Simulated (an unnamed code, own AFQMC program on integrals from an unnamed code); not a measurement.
# AlNH (doublet): AFQMC on the coupled-cluster ladder at distance Al1–N2 = 5.962 Å, cc-pVDZ

How near does AFQMC come to the top of the ladder for AlNH (doublet)?

Program: unnamed code, Gaussian basis, and an in-house AFQMC program on its integrals; all values are calculated. Level of theory: cc-pVDZ, frozen cores. These are calculated values, not measurements.

The runs, in order: PBE (unrestricted); r2SCAN (unrestricted); PBE0 (unrestricted); B3LYP (unrestricted); wB97M-V (unrestricted); B2PLYP (unrestricted); CCSD(T) on UHF; CCSDT(Q) on UHF; Phaseless AFQMC, CISD trial on UHF; Phaseless AFQMC, single-determinant trial on UHF; Phaseless AFQMC, single-determinant trial on ROHF.

13 further runs of the same task are left out: 2 for a known fault of the program, 11 that didn't finish.

**1. What is computed**

The geometry derives from a PBE0/def2-TZVP stationary point (not a proven minimum). One bond is set to the value named and the two fragments are kept rigid.

3 atoms, charge 0, spin multiplicity 2.

Atoms are counted from 1 here; the program's logs count them from 0.

Bond lengths: N2–H3 1.016 Å.

**2. PBE (unrestricted)**

in.yaml

```yaml
crystal:
  periodic: [false, false, false]
  atoms:
    - {symbol: Al, position_ang: [0.000000, 0.080709, 4.202893]}
    - {symbol: N, position_ang: [0.000000, -0.397428, -1.739904]}
    - {symbol: H, position_ang: [0.000000, 0.316719, -2.462989]}
basis:
  gaussian: {orbitals: cc-pVDZ}
magnetization: {spin_polarized: true, initial_magnetization: 1}
hamiltonian: {xc: {name: PBE}}
output: {orbitals: {seedname: orbitals}}
```

Started as:

```
dft run in.yaml --threads 1 --pin off --events-out ev --progress --plain --max-ram 1382MiB
```

Log:

```text
Functional definition: PBE
  name "PBE"
  cite "Perdew, Burke & Ernzerhof, Phys. Rev. Lett. 77, 3865 (1996) doi:10.1103/PhysRevLett.77.3865"
  parent pbe
  parameter kappa = 0.804
  parameter beta = 0.06672455060314922
  exchange = pbe_x(kappa = kappa, mu = beta*pi^2/3)
  correlation = pbe_c(beta = beta)
362 factors; integrals over basis functions are off by at most 1.2e-3 eV
mean field evaluation 1: about -8044.9343 eV, gradient 6.4e1 eV
mean field evaluation 2: about -7658.2774 eV, gradient 6.1e1 eV
mean field evaluation 4: about -7950.8542 eV, gradient 1.2e2 eV
mean field evaluation 8: about -8090.1595 eV, gradient 3.3e0 eV
mean field evaluation 16: about -8091.3626 eV, gradient 6.6e0 eV
mean field evaluation 32: about -8091.9203 eV, gradient 8.6e-4 eV
mean field evaluation 64: about -8091.9027 eV, gradient 5.4e-1 eV
mean field evaluation 96: about -8091.9093 eV, gradient 3.1e-2 eV
mean field evaluation 128: about -8091.9119 eV, gradient 7.8e-2 eV
mean field evaluation 160: about -8091.9191 eV, gradient 2.4e-2 eV
mean field evaluation 192: about -8091.7810 eV, gradient 2.3e0 eV
mean field evaluation 224: about -8091.7185 eV, gradient 2.9e0 eV
mean field evaluation 256: about -8091.9203 eV, gradient 5.9e-6 eV
mean field -8091.92026382 eV, -297.3725847949 hartree, gradient 5.9e-6 eV, S^2 1.688450; 17 other end points of the search recorded, 0 dependent functions left out
reference -8091.92029882 eV, -297.3725860809 hartree; 11, 10 occupied and 26, 27 virtual orbitals, 362 factors
Total energy: -8091.92029882 eV, -297.3725860809 hartree
```

Wall time 9.5 s (1 thread of Arm Neoverse V2, shared host).

From the report: ⟨S²⟩ of the determinant 1.688 (pure doublet: 0.75). The determinant is far from a pure spin state, so its energy mixes those of several spin states (harmless only where they are near-degenerate, as at dissociation).

**3. r2SCAN (unrestricted)**

Changes to in.yaml since step 2:

```diff
@@ -9,3 +9,2 @@
 magnetization: {spin_polarized: true, initial_magnetization: 1}
-hamiltonian: {xc: {name: PBE}}
-output: {orbitals: {seedname: orbitals}}
+hamiltonian: {xc: {name: r2SCAN}}
```

Same command.

Log (excerpt; [...] marks lines left out):

```text
Functional definition: r2SCAN
  name "r2SCAN"
  cite "Furness, Kaplan, Ning, Perdew & Sun, J. Phys. Chem. Lett. 11, 8208 (2020) doi:10.1021/acs.jpclett.0c02405"
  cite "Furness, Kaplan, Ning, Perdew & Sun, J. Phys. Chem. Lett. 11, 9248 (2020) doi:10.1021/acs.jpclett.0c03077"
  parent r2scan
[...]
362 factors; integrals over basis functions are off by at most 1.2e-3 eV
[...]
mean field -8095.97115631 eV, -297.5214523481 hartree, gradient 5.6e-6 eV, S^2 1.764648; 14 other end points of the search recorded, 0 dependent functions left out
reference -8095.97117017 eV, -297.5214528574 hartree; 11, 10 occupied and 26, 27 virtual orbitals, 362 factors
Total energy: -8095.97117017 eV, -297.5214528574 hartree
```

It took 21 s on 1 thread of Arm Neoverse V2, shared host.

From the report: ⟨S²⟩ of the determinant 1.765 (pure doublet: 0.75). The determinant is far from a pure spin state, so its energy mixes those of several spin states (harmless only where they are near-degenerate, as at dissociation).

**4. PBE0 (unrestricted)**

Changes to in.yaml since step 3:

```diff
@@ -9,2 +9,3 @@
 magnetization: {spin_polarized: true, initial_magnetization: 1}
-hamiltonian: {xc: {name: r2SCAN}}
+hamiltonian: {xc: {name: PBE0}}
+output: {orbitals: {seedname: orbitals}}
```

Launched as before.

Log (excerpt; [...] marks lines left out):

```text
Functional definition: PBE0
  name "PBE0"
  cite "Adamo & Barone, J. Chem. Phys. 110, 6158 (1999) doi:10.1063/1.478522"
  cite "Perdew, Burke & Ernzerhof, Phys. Rev. Lett. 77, 3865 (1996) doi:10.1103/PhysRevLett.77.3865"
  parent pbe
[...]
362 factors; integrals over basis functions are off by at most 1.2e-3 eV
[...]
mean field -8092.83090489 eV, -297.4060502368 hartree, gradient 6.6e-6 eV, S^2 1.760733; 9 other end points of the search recorded, 0 dependent functions left out
reference -8092.83093096 eV, -297.4060511948 hartree; 11, 10 occupied and 26, 27 virtual orbitals, 362 factors
Total energy: -8092.83093096 eV, -297.4060511948 hartree
```

It took 5.5 s on 1 thread of Arm Neoverse V2, shared host.

From the report: ⟨S²⟩ of the determinant 1.761 (pure doublet: 0.75). The determinant is far from a pure spin state, so its energy mixes those of several spin states (harmless only where they are near-degenerate, as at dissociation).

**5. B3LYP (unrestricted)**

Changes to in.yaml since step 4:

```diff
@@ -9,3 +9,2 @@
 magnetization: {spin_polarized: true, initial_magnetization: 1}
-hamiltonian: {xc: {name: PBE0}}
-output: {orbitals: {seedname: orbitals}}
+hamiltonian: {xc: {name: B3LYP}}
```

Same command.

Log (excerpt; [...] marks lines left out):

```text
Functional definition: B3LYP
  name "B3LYP"
  cite "Stephens, Devlin, Chabalowski & Frisch, J. Phys. Chem. 98, 11623 (1994) doi:10.1021/j100096a001"
  cite "Becke, Phys. Rev. A 38, 3098 (1988) doi:10.1103/PhysRevA.38.3098"
  cite "Lee, Yang & Parr, Phys. Rev. B 37, 785 (1988) doi:10.1103/PhysRevB.37.785"
  cite "Vosko, Wilk & Nusair, Can. J. Phys. 58, 1200 (1980) doi:10.1139/p80-159"
[...]
362 factors; integrals over basis functions are off by at most 1.2e-3 eV
[...]
mean field -8098.25623520 eV, -297.6054274482 hartree, gradient 2.3e-6 eV, S^2 1.756640; 15 other end points of the search recorded, 0 dependent functions left out
reference -8098.25645718 eV, -297.6054356060 hartree; 11, 10 occupied and 26, 27 virtual orbitals, 362 factors
Total energy: -8098.25645718 eV, -297.6054356060 hartree
```

Wall time 8.5 s (1 thread of Arm Neoverse V2, shared host).

From the report: ⟨S²⟩ of the determinant 1.757 (pure doublet: 0.75). The determinant is far from a pure spin state, so its energy mixes those of several spin states (harmless only where they are near-degenerate, as at dissociation).

**6. wB97M-V (unrestricted)**

Changes to in.yaml since step 5:

```diff
@@ -9,2 +9,3 @@
 magnetization: {spin_polarized: true, initial_magnetization: 1}
-hamiltonian: {xc: {name: B3LYP}}
+hamiltonian: {xc: {name: wB97M-V}}
+output: {orbitals: {seedname: orbitals}}
```

The command is unchanged.

Log (excerpt; [...] marks lines left out):

```text
Functional definition: wB97M-V
  name "wB97M-V"
  cite "Mardirossian & Head-Gordon, J. Chem. Phys. 144, 214110 (2016) doi:10.1063/1.4952647"
  cite "Becke, J. Chem. Phys. 107, 8554 (1997) doi:10.1063/1.475007"
  cite "Vydrov & Van Voorhis, J. Chem. Phys. 133, 244103 (2010) doi:10.1063/1.3521275"
  # Of w^i u^j: cxij and so on, Table III.
[...]
  gx(w, u) = 1 - cx + cx01*u + cx10*w
  gss(w, u) = css00 + css04*u^4 + css10*w + css20*w^2 + css43*w^4*u^3
  gos(w, u) = cos00 + cos10*w + (cos20 + cos21*u)*w^2 + (cos60 + cos61*u)*w^6
[...]
      + integral(e_c_pw_mod_opposite_spin*gos(b97_w_opposite, b97_u_opposite)) + vv10(b, c)
362 factors; integrals over basis functions are off by at most 1.2e-3 eV
116 factors; integrals over basis functions are off by at most 2.4e-5 eV
[...]
mean field -8096.61524609 eV, -297.5451222110 hartree, gradient 2.5e-6 eV, S^2 1.755346; 8 other end points of the search recorded, 0 dependent functions left out
reference -8096.61528321 eV, -297.5451235751 hartree; 11, 10 occupied and 26, 27 virtual orbitals, 362 factors
Total energy: -8096.61528321 eV, -297.5451235751 hartree
```

Run time: 20 s. Hardware: 1 thread of Arm Neoverse V2, shared host.

From the report: ⟨S²⟩ of the determinant 1.755 (pure doublet: 0.75). The determinant is far from a pure spin state, so its energy mixes those of several spin states (harmless only where they are near-degenerate, as at dissociation).

**7. B2PLYP (unrestricted)**

Changes to in.yaml since step 6:

```diff
@@ -9,3 +9,3 @@
 magnetization: {spin_polarized: true, initial_magnetization: 1}
-hamiltonian: {xc: {name: wB97M-V}}
-output: {orbitals: {seedname: orbitals}}
+hamiltonian: {xc: {name: B2PLYP}}
+correlation: {electrons: outside_noble_gas}
```

The command is unchanged.

Log (excerpt; [...] marks lines left out):

```text
Functional definition: B2PLYP
  name "B2PLYP"
  cite "Grimme, J. Chem. Phys. 124, 034108 (2006) doi:10.1063/1.2148954"
  cite "Becke, Phys. Rev. A 38, 3098 (1988) doi:10.1103/PhysRevA.38.3098"
  cite "Lee, Yang & Parr, Phys. Rev. B 37, 785 (1988) doi:10.1103/PhysRevB.37.785"
[...]
362 factors; integrals over basis functions are off by at most 1.2e-3 eV
[...]
mean field -8091.88410781 eV, -297.3712560859 hartree, gradient 1.2e-6 eV, S^2 1.763960; 10 other end points of the search recorded, 0 dependent functions left out
6 core orbitals not correlated: weight in the atoms' cores, before any rotation towards them, 1.000 or more for the frozen orbitals, at most 0.000 for the correlated occupied ones
reference -8091.88424839 eV, -297.3712612521 hartree; 5, 4 occupied and 26, 27 virtual orbitals, 362 factors
second order -4.49776173 eV of doubles, -0.00000000 eV of singles
Total energy: -8093.09864406 eV, -297.4158894697 hartree
```

Run time: 9 s. Hardware: 1 thread of Arm Neoverse V2, shared host.

From the report: ⟨S²⟩ of the determinant 1.764 (pure doublet: 0.75). The determinant is far from a pure spin state, so its energy mixes those of several spin states (harmless only where they are near-degenerate, as at dissociation).

**8. CCSD(T) on UHF**

Changes to in.yaml since step 7:

```diff
@@ -9,3 +9,2 @@
 magnetization: {spin_polarized: true, initial_magnetization: 1}
-hamiltonian: {xc: {name: B2PLYP}}
-correlation: {electrons: outside_noble_gas}
+correlation: {method: ccsd_t, electrons: outside_noble_gas, hamiltonian_folder: ham}
```

The command is unchanged.

Log (excerpt; [...] marks lines left out):

```text
Functional definition: HF
  name "HF"
  cite "Fock, Z. Phys. 61, 126 (1930) doi:10.1007/BF01340294"
  parent pbe
[...]
362 factors; integrals over basis functions are off by at most 1.2e-3 eV
[...]
mean field -8077.43306537 eV, -296.8401900717 hartree, gradient 7.5e-8 eV, S^2 1.777541; 31 other end points of the search recorded, 0 dependent functions left out
determinant -8077.43306537 eV, -296.8401900717 hartree, with singles and doubles -8082.05080169 eV, -297.0098887513 hartree
determinant -8077.43105957 eV, -296.8401163600 hartree, with singles and doubles -8082.04900108 eV, -297.0098225802 hartree
determinant -8077.41232845 eV, -296.8394280037 hartree, with singles and doubles -8082.03297466 eV, -297.0092336200 hartree
determinant -8076.53367856 eV, -296.8071382161 hartree, with singles and doubles -8081.42542033 eV, -296.9869064101 hartree
[...]
determinant -8074.45137762 eV, -296.7306150677 hartree, with singles and doubles -8079.78662130 eV, -296.9266816567 hartree
determinant -8077.43306537 eV, -296.8401900717 hartree, with singles and doubles -8082.05092879 eV, -297.0098934221 hartree
determinant -8077.43105957 eV, -296.8401163600 hartree, with singles and doubles -8082.04914726 eV, -297.0098279522 hartree
determinant -8077.41232845 eV, -296.8394280037 hartree, with singles and doubles -8082.03302807 eV, -297.0092355828 hartree
6 core orbitals not correlated: weight in the atoms' cores, before any rotation towards them, 1.000 or more for the frozen orbitals, at most 0.000 for the correlated occupied ones
reference -8077.43306537 eV, -296.8401900717 hartree; 5, 4 occupied and 26, 27 virtual orbitals, 362 factors
second order -3.64277027 eV of doubles, -0.00000000 eV of singles
cycle   1  -4.61786390 eV  change   -4.8e-7 eV  update   8.7e-6
perturbative correction -0.05884984 eV, -0.0021626919 hartree
Total energy: -8082.10977911 eV, -297.0120561317 hartree
```

Wall time 7 s (1 thread of Arm Neoverse V2, shared host).

From the report: ⟨S²⟩ of the determinant 1.778 (pure doublet: 0.75); correlation -4.6767 eV; T1 0.010; largest double amplitude 0.11. The determinant is far from a pure spin state, so its energy mixes those of several spin states (harmless only where they are near-degenerate, as at dissociation).

This run also writes the integrals to the folder ham.

(Continued in part 2 of 2.)
